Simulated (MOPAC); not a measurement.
**MNDO run of C6H6 (benzene)**

Aim: a geometry optimisation of C6H6 (benzene). 

The calculation is run with MOPAC 23.2.5.

8 further runs of the same task are left out: 8 set aside as unsound or not needed.

## (1) The system as given

C6H6: 12 atoms, total charge 0, spin state singlet. As SMILES, `c1ccccc1`. All atoms were displaced at random from a relaxed shape. The run starts from this shape.

Bond lengths: C1–C2 1.364 Å, C2–C3 1.359 Å, C3–C4 1.408 Å, C4–C5 1.392 Å, C1–C6 1.388 Å, C5–C6 1.359 Å, C1–H7 1.101 Å, C2–H8 1.078 Å, C3–H9 1.083 Å, C4–H10 1.072 Å, C5–H11 1.095 Å, C6–H12 1.089 Å. Some angles: C1–C2–C3 121.1°, C2–C1–C6 119.9°, C2–C3–C4 120.1°, C3–C4–C5 117.8°, C4–C5–C6 121.4°, C1–C6–C5 119.6°, C1–C2–H8 120.7°, C3–C2–H8 118.1°, C2–C1–H7 120.9°, C6–C1–H7 119.1°.

## (2) A structure relaxation at MNDO

run.mop reads:

```
MNDO DISP MULLIK BONDS SINGLET GNORM=0.02 CYCLES=300 AUX(PRECISION=9) THREADS=1
C6H6, MNDO
c1ccccc1
C     -0.862688 +1    -0.984524 +1     0.439333 +1
C      0.366553 +1    -0.852369 +1     1.015027 +1
C      1.230358 +1     0.116919 +1     0.611992 +1
C      0.871069 +1     0.994994 +1    -0.428915 +1
C     -0.374956 +1     0.821106 +1    -1.024539 +1
C     -1.239775 +1    -0.133516 +1    -0.590618 +1
H     -1.562233 +1    -1.767175 +1     0.771391 +1
H      0.657728 +1    -1.480815 +1     1.840469 +1
H      2.197297 +1     0.276817 +1     1.073124 +1
H      1.543997 +1     1.751624 +1    -0.780357 +1
H     -0.672005 +1     1.503771 +1    -1.828138 +1
H     -2.214784 +1    -0.262031 +1    -1.057525 +1
```

Run with:

```sh
$ mopac run.mop
```

What values should one expect? Wanted: total energy at the end; dipole moment; HOMO energy; LUMO energy; HOMO–LUMO gap; heat of formation.

Computed results:

Level: MNDO.

| quantity | value |
| --- | --- |
| total energy at the end | -31.29348 Eh |
| dipole moment | 0.00 D |
| HOMO energy | -9.39 eV |
| LUMO energy | 0.37 eV |
| HOMO–LUMO gap | 9.76 eV |
| heat of formation | 21.2 kcal/mol |

At the final geometry: Bond lengths: C1–C2 1.407 Å, C2–C3 1.407 Å, C3–C4 1.407 Å, C4–C5 1.407 Å, C1–C6 1.407 Å, C5–C6 1.407 Å, C1–H7 1.090 Å, C2–H8 1.090 Å, C3–H9 1.090 Å, C4–H10 1.090 Å, C5–H11 1.090 Å, C6–H12 1.090 Å. Some angles: C1–C2–C3 120.0°, C2–C1–C6 120.0°, C2–C3–C4 120.0°, C3–C4–C5 120.0°, C4–C5–C6 120.0°, C1–C6–C5 120.0°, C1–C2–H8 120.0°, C3–C2–H8 120.0°, C2–C1–H7 120.0°, C6–C1–H7 120.0°. The optimisation took 38 steps and changed the energy by -0.271 eV. Mulliken charges run from -0.10 on C1 to +0.10 on H8. The measured heat of formation at 298 K is 19.9 kcal/mol (Active Thermochemical Tables); the method is off by +1.4 kcal/mol.

**Sources of the measured values.**

Active Thermochemical Tables quotes, for the gas at 298.15 K: heat of formation 19.9 kcal/mol.

Run time: the MOPAC run behind this (12 atoms in its input) took 0.08 s on one thread of Intel Xeon Platinum 8559C (Emerald Rapids). The host was shared with other jobs, which can slow a run.
